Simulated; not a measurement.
Computed properties of BAs

BAs:
```xyz
2
Lattice="0.0000 2.3858 2.3858 2.3858 0.0000 2.3858 2.3858 2.3858 0.0000" Properties=species:S:1:pos:R:3 pbc="T T T"
B      1.1929     1.1929     1.1929
As     2.3858     2.3858     2.3858
```

Space group F-43m (No. 216), zinc blende; conventional cell a = b = c = 4.7717 Å, α = β = γ = 90.00°.

Method: HSE06 (plane waves, PAW). Geometry: relaxed at this level of theory. Other levels are named where they apply.

### Cell and energy

Volume per atom: 13.58 Å³
Density: 5.24 g/cm³

### Electronic structure

- Band gap = 1.82 eV (indirect)
- Valence-band maximum = at Γ
- Conduction-band minimum = on the Γ–X line, 80 % of the way from Γ (6 equivalent valleys)
- Smallest direct gap on the standard path = 4.12 eV

### Mechanics

- Bulk modulus (Birch–Murnaghan fit): 146 GPa
- Pressure derivative B′: 4.0

### Charges

* **Bader charges**: B +0.19, As -0.19 e

Measured values beside these (the calculation is for a static lattice, so differences also hold thermal and zero-point effects unless the basis says static lattice):

```tsv
quantity	measured	HSE06	basis and source
gap (eV)	1.82	1.82 (no spin–orbit coupling)	indirect, absorption edge; room temperature; sources disagree; as given in Joon Sang Kang, Man Li, Huan Wu et al., Applied Physics Letters (2019), arXiv:1911.11281
a (Å)	4.777	4.772	room temperature; as given in M J Lucero, T M Henderson, G E Scuseria, Journal of Physics Condensed Matter (2012), arXiv:1111.4515
B₀ (GPa)	142	146	temperature not stated; as given in PMC11618452 (zinc blende boron arsenide), quoting Tian et al.
```

Symmetry was held in the HSE06 relaxation. The volume moved by 17 % from the start of the relaxation. The hybrid was solved on a coarse mesh, the path and, where they were found, the r²SCAN edge points; its band edges are the extreme levels among these. Spin–orbit coupling is left out wherever it is not named.

Potentials: the later of the program's two PAW sets.
